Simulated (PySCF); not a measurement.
# Working out the ionisation energy of Cl

Cl [Ne] 3s2 3p5 (2P) → Cl⁺ [Ne] 3s2 3p4 (3P). Calculation: PySCF 2.14, in aug-cc-pV(Q+d)Z (7s6p5d3f2g, 89 functions); no relativity, point nucleus. Frozen: [Ne]. Energies in hartree (1 hartree = 27.21139 eV):

```
            part   Cl (lower)  Cl⁺ (upper)
             UHF  -459.489242  -459.056857
CCSD correlation    -0.199191    -0.159796
             (T)    -0.007459    -0.005378
```

**Question.** What does Hartree-Fock give?

**Answer.** (-459.056857) − (-459.489242) = 0.432385 hartree = 11.766 eV.

**Question.** What do CCSD and CCSD(T) give?

**Answer.** The CCSD correlation energies differ by 0.039395 hartree = 1.072 eV and the triples by 0.002081 hartree = 0.057 eV, so CCSD gives 12.838 eV and CCSD(T) 12.895 eV.

Measured between the centres of the two terms (NIST): 12.974 eV, so CCSD(T) (valence) is off by -0.079 eV.

What remains against the reference includes basis incompleteness, the frozen core and higher excitations.
